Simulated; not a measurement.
Property card for MoSe$_{2}$

MoSe₂:
```cif
data_Mo2Se4
_chemical_formula_sum 'Mo2 Se4'
_space_group_name_H-M_alt 'P63/mmc'
_space_group_IT_number 194
_space_group_name_Hall '-P 6c 2c'
_cell_length_a 3.27708
_cell_length_b 3.27708
_cell_length_c 12.72582
_cell_angle_alpha 90.000
_cell_angle_beta 90.000
_cell_angle_gamma 120.000
loop_
_atom_site_label
_atom_site_type_symbol
_atom_site_symmetry_multiplicity
_atom_site_Wyckoff_symbol
_atom_site_fract_x
_atom_site_fract_y
_atom_site_fract_z
_atom_site_occupancy
Mo1 Mo 2 c 0.33333 0.66667 0.25000 1
Se1 Se 4 f 0.66667 0.33333 0.11847 1
```

Space group P6_3/mmc (No. 194); conventional cell a = b = 3.277 Å, c = 12.726 Å, α = β = 90.00°, γ = 120.00°.

Method: PBE+D3(BJ) in a plane-wave PAW code. Structure relaxed to zero pressure with the same functional. Other levels are named where they apply.

**Cell and energy**

```yaml
volume_per_atom: 19.73 Å³
density: 7.12 g/cm³
Formation energy from the elements (no fitted shifts): -0.68 eV/atom
```

**Electronic structure**

```yaml
band_gap: 0.73 eV (indirect)
valence_band_maximum: at Γ
conduction_band_minimum: on the K–Γ line, 45 % of the way from K (6 equivalent valleys)
smallest_direct_gap_on_the_standard_path: 1.46 eV
electron_effective_mass: 0.47, 0.47, 0.67 mₑ (principal values)
Electron effective mass with spin–orbit coupling: 0.47, 0.47, 0.67 mₑ (principal values)
hole_effective_mass: 0.74, 0.74, 1.6 mₑ (principal values)
Hole effective mass with spin–orbit coupling: 0.74, 0.74, 1.6 mₑ (principal values)
Gap with spin–orbit coupling: 0.72 eV
```

**Mechanics**

```yaml
Bulk modulus (Birch–Murnaghan fit): 45.5 GPa
Pressure derivative B′: 10.8
```

Measured values beside these (the calculation is for a static lattice, so differences also hold thermal and zero-point effects unless the basis says static lattice):

| quantity | measured | PBE+D3(BJ) | basis and source |
|---|---|---|---|
| gap (eV) | 1.09 | 0.73 (0.72 with spin–orbit coupling) | bulk 2H; room temperature; as given in Carlos M. O. Bastos, Rafael Besse, Juarez L. F. Da Silva et al., Physical Review Materials (2019), arXiv:1903.08112 |
| a (Å) | 3.289 | 3.277 | room temperature; 300 K; as given in arXiv:1605.07067 |
| c (Å) | 12.927 | 12.726 | room temperature; 300 K; as given in arXiv:1605.07067 |

Symmetry was held in the PBE+D3(BJ) relaxation. No spin polarisation was allowed. The references are the lowest solids computed at this level, not always the standard phases. Scalar-relativistic: spin–orbit coupling is off unless named, which matters more the heavier the elements.

Potentials: the earlier of the program's two PAW sets.
